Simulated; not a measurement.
# C₄H₅FS: a spread of methods and bases, part 2 of 2

Gaussian basis; the settings change from run to run.

### Step 6. B2GP-PLYP/aug-cc-pVTZ

File in.yaml:

```yaml
crystal:
  periodic: [false, false, false]
  atoms:
    - {symbol: F, position_ang: [-2.648853, -0.633654, 0.080411]}
    - {symbol: C, position_ang: [-1.906981, 0.479005, -0.074028]}
    - {symbol: C, position_ang: [-0.588986, 0.407248, -0.050511]}
    - {symbol: C, position_ang: [0.364654, -0.741309, 0.121719]}
    - {symbol: C, position_ang: [1.639034, 0.112834, -0.024504]}
    - {symbol: S, position_ang: [0.651630, 1.644957, -0.221001]}
    - {symbol: H, position_ang: [-2.498222, 1.374989, -0.210339]}
    - {symbol: H, position_ang: [0.277026, -1.225269, 1.096814]}
    - {symbol: H, position_ang: [0.259575, -1.510560, -0.646100]}
    - {symbol: H, position_ang: [2.279204, 0.141059, 0.855601]}
    - {symbol: H, position_ang: [2.237117, -0.106300, -0.907561]}
basis:
  gaussian: {orbitals: aug-cc-pVTZ}
hamiltonian: {xc: {name: B2GP-PLYP}}
output: {forces: true}
```

Run with:

```sh
dft run in.yaml --threads 4 --pin off --events-out ev --progress --plain --max-ram 10444MiB
```

The log of the run, shortened:

```text
Functional definition: B2GP-PLYP
  name "B2GP-PLYP"
  cite "Karton, Tarnopolsky, Lamère, Schatz & Martin, J. Phys. Chem. A 112, 12868 (2008) doi:10.1021/jp801805p"
  cite "Becke, Phys. Rev. A 38, 3098 (1988) doi:10.1103/PhysRevA.38.3098"
  cite "Lee, Yang & Parr, Phys. Rev. B 37, 785 (1988) doi:10.1103/PhysRevB.37.785"
[...]
2283 factors; integrals over basis functions are off by at most 1.1e-3 eV
[...]
mean field -17760.11317429 eV, -652.6721209179 hartree, gradient 3.2e-6 eV, S^2 0.000000; 0 other end points of the search recorded, 0 dependent functions left out
10 core orbitals not correlated: weight in the atoms' cores, before any rotation towards them, 1.000 or more for the frozen orbitals, at most 0.000 for the correlated occupied ones
reference -17760.11332487 eV, -652.6721264516 hartree; 17, 17 occupied and 368, 368 virtual orbitals, 2283 factors
[...]
Atom 1 at    -1.906981     0.479005    -0.074028 Å, force    -0.039365     0.404857    -0.059692 eV/Å
Atom 2 at    -0.588986     0.407248    -0.050511 Å, force    -0.162324    -0.151506     0.018155 eV/Å
Atom 3 at     0.364654    -0.741309     0.121719 Å, force    -0.061792    -0.397029     0.067616 eV/Å
Atom 4 at     1.639034     0.112834    -0.024504 Å, force     0.389718    -0.181414     0.013255 eV/Å
Atom 5 at     0.651630     1.644957    -0.221001 Å, force     0.074501     0.482556    -0.063581 eV/Å
Atom 6 at    -2.498222     1.374989    -0.210339 Å, force     0.099796    -0.156533     0.023955 eV/Å
Atom 7 at     0.277026    -1.225269     1.096814 Å, force     0.016057     0.073568    -0.135283 eV/Å
Atom 8 at     0.259575    -1.510560    -0.646100 Å, force     0.018283     0.113989     0.102574 eV/Å
Atom 9 at     2.279204     0.141059     0.855601 Å, force    -0.103776    -0.000720    -0.131061 eV/Å
Atom 10 at     2.237117    -0.106300    -0.907561 Å, force    -0.096415     0.035199     0.132249 eV/Å
Dipole moment:     0.329538    -0.123862     0.015719 e Å
```

Wall time 35 s (4 threads, shared host); peak memory 2.2 GiB.

Largest force 0.492 eV/Å, dipole 1.69 D.

### Step 7. wB97/def2-TZVPP

Set apart from the defaults: atoms shaken by 0.08 Å.

File in.yaml:

```yaml
crystal:
  periodic: [false, false, false]
  atoms:
    - {symbol: F, position_ang: [-2.650162, -0.693524, 0.039952]}
    - {symbol: C, position_ang: [-1.812041, 0.452647, -0.169544]}
    - {symbol: C, position_ang: [-0.471874, 0.461292, -0.039352]}
    - {symbol: C, position_ang: [0.357864, -0.736706, -0.057812]}
    - {symbol: C, position_ang: [1.542538, 0.135106, 0.041466]}
    - {symbol: S, position_ang: [0.684812, 1.622947, -0.286887]}
    - {symbol: H, position_ang: [-2.571968, 1.323295, -0.056279]}
    - {symbol: H, position_ang: [0.389128, -1.038265, 1.158952]}
    - {symbol: H, position_ang: [0.356856, -1.517265, -0.615525]}
    - {symbol: H, position_ang: [2.324821, 0.032352, 0.920426]}
    - {symbol: H, position_ang: [2.094073, -0.238818, -0.871542]}
basis:
  gaussian: {orbitals: def2-TZVPP}
hamiltonian: {xc: {name: wB97}}
```

Launched as before.

The log of the run, shortened:

```text
Functional definition: wB97
  name "wB97"
  cite "Chai & Head-Gordon, J. Chem. Phys. 128, 084106 (2008) doi:10.1063/1.2834918"
  cite "Becke, J. Chem. Phys. 107, 8554 (1997) doi:10.1063/1.475007"
[...]
  # The coefficients of nought are those of the uniform gas.
[...]
      + integral(e_c_pw_opposite_spin*poly(b97_u_opposite, 1, cos1, cos2, cos3, cos4))
1455 factors; their error is unknown
421 factors; integrals over basis functions are off by at most 1.9e-5 eV
[...]
mean field -17779.51940514 eV, -653.3852867479 hartree, gradient 2.4e-5 eV, S^2 0.000000; 0 other end points of the search recorded, 0 dependent functions left out
reference -17779.51939514 eV, -653.3852863803 hartree; 27, 27 occupied and 240, 240 virtual orbitals, 1455 factors
Total energy: -17779.51939514 eV, -653.3852863803 hartree
```

Run time: 6 s. Hardware: 4 threads, shared host; peak memory 0.58 GiB.

### Step 8. PBEsol/aug-cc-pVTZ

Options: charge -1, multiplicity 2, restricted open-shell orbitals, density fitting with cc-pVTZ-jkfit, D3(BJ) dispersion, high accuracy.

File in.yaml:

```yaml
crystal:
  periodic: [false, false, false]
  atoms:
    - {symbol: F, position_ang: [-2.648853, -0.633654, 0.080411]}
    - {symbol: C, position_ang: [-1.906981, 0.479005, -0.074028]}
    - {symbol: C, position_ang: [-0.588986, 0.407248, -0.050511]}
    - {symbol: C, position_ang: [0.364654, -0.741309, 0.121719]}
    - {symbol: C, position_ang: [1.639034, 0.112834, -0.024504]}
    - {symbol: S, position_ang: [0.651630, 1.644957, -0.221001]}
    - {symbol: H, position_ang: [-2.498222, 1.374989, -0.210339]}
    - {symbol: H, position_ang: [0.277026, -1.225269, 1.096814]}
    - {symbol: H, position_ang: [0.259575, -1.510560, -0.646100]}
    - {symbol: H, position_ang: [2.279204, 0.141059, 0.855601]}
    - {symbol: H, position_ang: [2.237117, -0.106300, -0.907561]}
basis:
  gaussian: {orbitals: aug-cc-pVTZ, fitting: {mean_field: cc-pVTZ-jkfit}}
total_charge: -1
magnetization: {spin_polarized: false, initial_magnetization: 1}
hamiltonian: {xc: {name: PBEsol}, dispersion: d3bj}
accuracy: high
```

Launched as before.

The log of the run, shortened:

```text
Functional definition: PBEsol
  name "PBEsol"
  cite "Perdew et al., Phys. Rev. Lett. 100, 136406 (2008) doi:10.1103/PhysRevLett.100.136406"
  cite "Perdew, Burke & Ernzerhof, Phys. Rev. Lett. 77, 3865 (1996) doi:10.1103/PhysRevLett.77.3865"
  parent pbesol
[...]
666 factors; integrals over basis functions are off by at most 8.3e-1 eV
[...]
mean field -17727.73172895 eV, -651.4821247508 hartree, gradient 1.4e-8 eV, S^2 0.750000; 10 other end points of the search recorded, 0 dependent functions left out
reference -17727.73173366 eV, -651.4821249237 hartree; 28, 27 occupied and 367, 368 virtual orbitals, 666 factors
Total energy: -17727.83365135 eV, -651.4858703297 hartree
```

Wall time 68 s (4 threads, shared host); peak memory 1.5 GiB.

### Step 9. r2SCAN0/cc-pVTZ

Options: atoms shaken by 0.08 Å, a point charge of 1.00 e beside it.

File in.yaml:

```yaml
crystal:
  periodic: [false, false, false]
  atoms:
    - {symbol: F, position_ang: [-2.744528, -0.608246, 0.173608]}
    - {symbol: C, position_ang: [-2.033600, 0.613055, 0.045647]}
    - {symbol: C, position_ang: [-0.651508, 0.492084, -0.139452]}
    - {symbol: C, position_ang: [0.312573, -0.645368, 0.163658]}
    - {symbol: C, position_ang: [1.503445, 0.036065, 0.006199]}
    - {symbol: S, position_ang: [0.628146, 1.598597, -0.307442]}
    - {symbol: H, position_ang: [-2.456460, 1.327804, -0.269274]}
    - {symbol: H, position_ang: [0.284712, -1.154133, 1.199662]}
    - {symbol: H, position_ang: [0.095832, -1.439050, -0.708713]}
    - {symbol: H, position_ang: [2.324488, 0.112784, 0.848507]}
    - {symbol: H, position_ang: [2.172545, -0.168162, -0.800454]}
basis:
  gaussian: {orbitals: cc-pVTZ, point_charges: [{charge: 1.00, position_ang: [6.014, -0.859, 0.358]}]}
hamiltonian: {xc: {name: r2SCAN0}}
```

The command is unchanged.

The log of the run, shortened:

```text
Functional definition: r2SCAN0
  name "r2SCAN0"
  cite "Bursch, Neugebauer, Ehlert & Grimme, J. Chem. Phys. 156, 134105 (2022) doi:10.1063/5.0086040"
  cite "Furness, Kaplan, Ning, Perdew & Sun, J. Phys. Chem. Lett. 11, 8208 (2020) doi:10.1021/acs.jpclett.0c02405"
  cite "Furness, Kaplan, Ning, Perdew & Sun, J. Phys. Chem. Lett. 11, 9248 (2020) doi:10.1021/acs.jpclett.0c03077"
  parent r2scan
[...]
1422 factors; their error is unknown
[...]
mean field -17775.33553047 eV, -653.2315321898 hartree, gradient 1.4e-5 eV, S^2 0.000000; 0 other end points of the search recorded, 0 dependent functions left out
reference -17775.33553881 eV, -653.2315324960 hartree; 27, 27 occupied and 227, 227 virtual orbitals, 1422 factors
Total energy: -17775.33553881 eV, -653.2315324960 hartree
```

Wall time 2.7 s (4 threads, shared host); peak memory 0.57 GiB.

### Step 10. r2SCAN/aug-pcseg-2

This run has unrestricted orbitals, a point charge of -1.00 e beside it, the search for lower states set to full.

File in.yaml:

```yaml
crystal:
  periodic: [false, false, false]
  atoms:
    - {symbol: F, position_ang: [-2.648853, -0.633654, 0.080411]}
    - {symbol: C, position_ang: [-1.906981, 0.479005, -0.074028]}
    - {symbol: C, position_ang: [-0.588986, 0.407248, -0.050511]}
    - {symbol: C, position_ang: [0.364654, -0.741309, 0.121719]}
    - {symbol: C, position_ang: [1.639034, 0.112834, -0.024504]}
    - {symbol: S, position_ang: [0.651630, 1.644957, -0.221001]}
    - {symbol: H, position_ang: [-2.498222, 1.374989, -0.210339]}
    - {symbol: H, position_ang: [0.277026, -1.225269, 1.096814]}
    - {symbol: H, position_ang: [0.259575, -1.510560, -0.646100]}
    - {symbol: H, position_ang: [2.279204, 0.141059, 0.855601]}
    - {symbol: H, position_ang: [2.237117, -0.106300, -0.907561]}
basis:
  gaussian: {orbitals: aug-pcseg-2, point_charges: [{charge: -1.00, position_ang: [6.745, -0.868, -0.798]}]}
magnetization: {spin_polarized: true, initial_magnetization: 0}
hamiltonian: {xc: {name: r2SCAN}}
scf: {lower_state_search: full}
```

Same command.

The log of the run:

```text
Functional definition: r2SCAN
  name "r2SCAN"
  cite "Furness, Kaplan, Ning, Perdew & Sun, J. Phys. Chem. Lett. 11, 8208 (2020) doi:10.1021/acs.jpclett.0c02405"
  cite "Furness, Kaplan, Ning, Perdew & Sun, J. Phys. Chem. Lett. 11, 9248 (2020) doi:10.1021/acs.jpclett.0c03077"
  parent r2scan
  parameter k0 = 0.174
  parameter k1 = 0.065
  parameter a1 = 4.9479
  exchange = r2scan_x(k0 = k0, k1 = k1, a1 = a1)
  correlation = r2scan_c
1638 factors; their error is unknown
mean field evaluation 1: about -17763.3123 eV, gradient 5.8e1 eV
mean field evaluation 2: about -17688.2991 eV, gradient 1.1e2 eV
mean field evaluation 4: about -17778.6397 eV, gradient 1.3e1 eV
mean field evaluation 8: about -17779.4347 eV, gradient 2.2e-1 eV
mean field evaluation 16: about -17779.3675 eV, gradient 3.1e-3 eV
mean field -17779.36747883 eV, -653.3797035589 hartree, gradient 3.9e-5 eV, S^2 0.000000; 0 other end points of the search recorded, 0 dependent functions left out
reference -17779.36751043 eV, -653.3797047200 hartree; 27, 27 occupied and 368, 368 virtual orbitals, 1638 factors
Total energy: -17779.36751043 eV, -653.3797047200 hartree
```

It took 12 s on 4 threads, shared host; peak memory 0.97 GiB.

⟨S²⟩ 0.000.

### Step 11. The runs in one table

```
                level  charge  multiplicity               geometry  functions  energy (eV)   time
   B3LYP5/aug-cc-pVDZ       0             1                relaxed        187   -17776.161  3.3 s
         BHLYP/STO-3G       0             1                 scaled         39   -17563.000  0.6 s
           RPA/6-31G*       0             1                relaxed        104   -17753.925  5.5 s
   B3LYP/ANO-RCC-VTZP       0             1                 shaken        254   -17813.519  4.1 s
B2GP-PLYP/aug-cc-pVTZ       0             1                relaxed        395   -17772.398   35 s
      wB97/def2-TZVPP       0             1                 shaken        267   -17779.519    6 s
   PBEsol/aug-cc-pVTZ      -1             2                relaxed        395   -17727.834   68 s
      r2SCAN0/cc-pVTZ       0             1   shaken, point charge        254   -17775.336  2.7 s
   r2SCAN/aug-pcseg-2       0             1  relaxed, point charge        395   -17779.368   12 s
```

### Step 12. What came out

What follows sums up all 2 parts.

| quantity | value |
| --- | --- |
| runs | 9 |
| quickest | BHLYP/STO-3G, 0.6 s |
| slowest | PBEsol/aug-cc-pVTZ, 68 s |
| spread of total energies, same state and geometry | 22.2 eV |
| dipole, same state and geometry | 1.69 to 1.75 D |

What this shows: PBEsol/aug-cc-pVTZ took 113 times as long as BHLYP/STO-3G. The jobs differ in tasks and options as well as level. The totals spread over 22 eV; they can't be compared across methods or bases. At the PBE0-D4/def2-TZVP geometry and in the same state, runs without warnings or point charges leave forces up to 1.17 eV/Å (B3LYP5/aug-cc-pVDZ), against 10.8 eV/Å where the atoms were moved.
